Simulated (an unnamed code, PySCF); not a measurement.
**Zinc-blende InAs: properties by level of theory**

Reference values: lattice constant a 6.047 Å (measured, static lattice: zero-point anharmonic expansion removed; as tabulated in Mejia-Rodriguez and Trickey (2018), arXiv:1807.09216); bulk modulus 58.6 GPa (measured, 0 K value with the zero-point phonon effect removed; as tabulated in Mejia-Rodriguez and Trickey (2018), arXiv:1807.09216); cohesive energy 3.08 eV/atom (measured, static lattice: zero-point vibration energy added, our sources range from 3.08 to 3.25; as tabulated in Mejia-Rodriguez and Trickey (2018), arXiv:1807.09216).

```json
[
 {"level (code)": "LDA (unnamed code)", "lattice constant a (Å)": "?", "bulk modulus (GPa)": "60.1", "cohesive energy (eV/atom)": "?"},
 {"level (code)": "RPBE (unnamed code)", "lattice constant a (Å)": "?", "bulk modulus (GPa)": "?", "cohesive energy (eV/atom)": "2.50"},
 {"level (code)": "HSE06 (unnamed code)", "lattice constant a (Å)": "?", "bulk modulus (GPa)": "?", "cohesive energy (eV/atom)": "?"},
 {"level (code)": "r²SCANh (unnamed code)", "lattice constant a (Å)": "?", "bulk modulus (GPa)": "60.4", "cohesive energy (eV/atom)": "2.99"},
 {"level (code)": "MP2 (PySCF)", "lattice constant a (Å)": "6.154", "bulk modulus (GPa)": "59.8", "cohesive energy (eV/atom)": "3.29"}
]
```

Question: Complete the blanks.

Answer: 
- LDA (unnamed code), lattice constant a (Å): 6.026
- LDA (unnamed code), cohesive energy (eV/atom): 3.74
- RPBE (unnamed code), lattice constant a (Å): 6.255
- RPBE (unnamed code), bulk modulus (GPa): 43.6
- HSE06 (unnamed code), lattice constant a (Å): 6.108
- HSE06 (unnamed code), bulk modulus (GPa): 58.0
- HSE06 (unnamed code), cohesive energy (eV/atom): 2.89
- r²SCANh (unnamed code), lattice constant a (Å): 6.090

Differences from the reference values (errors of the level alone only where the reference is corrected to a static lattice):

```json
[
 {"level": "LDA", "lattice constant a (%)": "-0.35", "bulk modulus (%)": "+2.6"},
 {"level": "RPBE", "lattice constant a (%)": "+3.44", "bulk modulus (%)": "-26"},
 {"level": "HSE06", "lattice constant a (%)": "+1.01", "bulk modulus (%)": "-1.0"},
 {"level": "r²SCANh", "lattice constant a (%)": "+0.71", "bulk modulus (%)": "+3.1"},
 {"level": "MP2", "lattice constant a (%)": "+1.77", "bulk modulus (%)": "+2.0"}
]
```

Nearest: lattice constant a, LDA; bulk modulus, not ranked (one source).

Caveats: RPBE's cell is over a tenth larger in volume than the measured one, an overestimate by the level itself. The MP2 values also depend on the Gaussian basis and k-mesh, so their differences from the reference aren't the level's alone. The unnamed code's density-functional and Hartree–Fock values are scalar-relativistic unless marked +SOC, with PAW data made under PBE.

Differences are worked out from the printed values.

Free atoms are spin-polarised, in the lowest state found; at levels without +SOC their spin–orbit coupling is left out.

Computed values are for the static lattice.
